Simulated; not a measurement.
Nb (bcc (W type), Im-3m) is relaxed with plane-wave PAW r²SCAN. What lattice parameters of the conventional cell result?

a = 3.302 Å.

Measured, for comparison: a (Å) 3.294 [static lattice; 0 K; as given in Daniel Mejia-Rodriguez, S. B. Trickey, Physical review. B. (2018), arXiv:1807.09216] against 3.302. The calculation is for a static lattice.

The r²SCAN relaxation kept the symmetry of its start. The run is not spin-polarised.

Potentials: the later of the program's two PAW sets.
